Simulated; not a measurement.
## Property card for LiTaO$_{3}$

LiTaO3:
```xyz
10
Lattice="2.5694 1.4835 4.5887 -2.5694 1.4835 4.5887 0.0000 -2.9669 4.5887" Properties=species:S:1:pos:R:3 pbc="T T T"
Li     0.0000     0.0000     3.8838
Li     0.0000     0.0000    10.7668
Ta     0.0000     0.0000    13.7529
Ta     0.0000     0.0000     6.8699
O      1.0074    -1.3153     7.8329
O     -1.6428    -0.2148     7.8329
O      0.6354     1.5301     7.8329
O     -0.6354    -1.4368     5.5386
O      1.5620     0.1681     5.5386
O     -0.9266     1.2687     5.5386
```

Space group R3c (No. 161); conventional cell a = b = 5.139 Å, c = 13.766 Å, α = β = 90.00°, γ = 120.00°.

Method: PBEsol in a plane-wave PAW code. Structure relaxed to zero pressure with the same functional. Other levels are named where they apply.

### Cell and energy

```json
{
  "volume_per_atom": "10.49 Å³",
  "density": "7.47 g/cm³",
  "Formation energy from the elements (no fitted shifts)": "-2729 meV/atom"
}
```

### Electronic structure

```json
{
  "band_gap": "3.79 eV (indirect)",
  "valence_band_maximum": "off the standard path, at k = (0.135, 0.167, 0.177) in fractions of the reciprocal vectors",
  "conduction_band_minimum": "at Γ",
  "smallest_direct_gap_on_the_standard_path": "3.82 eV",
  "Electron effective mass, band 1 of 2 at the edge": "2.3 along x, 0.57 along z (mₑ)",
  "Electron effective mass, band 2 of 2 at the edge": "1.1 along x, 0.57 along z (mₑ)",
  "HSE06 gap on the PBEsol cell": "5.37 eV",
  "Gap with spin–orbit coupling": "3.67 eV"
}
```

### Mechanics

```json
{
 "Bulk modulus (Birch–Murnaghan fit)": "122 GPa",
 "Pressure derivative B′": "5.3",
 "Elastic constants (relaxed ions, GPa)": "C11 = 231, C12 = 50.2, C13 = 82.8, C14 = -10.2, C33 = 273, C44 = 94.0",
 "mechanical_stability": "stable (all eigenvalues of C positive)",
 "hill_bulk_and_shear_moduli": "128 and 89.7 GPa",
 "Young's modulus": "218 GPa",
 "Poisson's ratio": "0.22",
 "debye_temperature_from_the_elastic_constants": "521 K",
 "Piezoelectric stress constants (proper, relaxed ions, C/m²)": "e15 = e24 = 2.72, e16 = e21 = -2.03, e22 = 2.03, e31 = e32 = -0.13, e33 = 1.58"
}
```

### Dielectric response

```json
{
 "Electronic dielectric constant ε∞ (DFPT)": "5.06 (xx = yy), 5.18 (zz)",
 "Born charges (a third of the trace)": "Li +1.12, Ta +7.31, O -2.81 e",
 "Largest static χ(2) component": "35 pm/V"
}
```

Measured values beside these (the calculation is for a static lattice, so differences also hold thermal and zero-point effects unless the basis says static lattice):

```tsv
quantity	measured	PBEsol	basis and source
gap (eV)	3.93	3.79 (3.67 with spin–orbit coupling); HSE06 5.37	experimental column, as cited; temperature not stated; as given in arXiv:1204.4024
ΔH_f (eV/atom)	-2.94	-2.73	room temperature; 298 K; as given in Amanda Wang, Ryan Kingsbury, Matthew McDermott et al., Scientific Reports (2021), doi:10.1038/s41598-021-94550-5
```

The PBEsol relaxation kept the symmetry of its start. No spin polarisation was allowed. Signs of piezoelectric constants follow the polarity of the cell as given. The references are the lowest solids computed at this level, not always the standard phases (solids in place of the gases). Spin–orbit coupling is left out wherever it is not named.

Potentials: the earlier of the program's two PAW sets. The files were generated under PBE; for other functionals the program regenerates the frozen cores, and for LDA and PBEsol the local potential too.
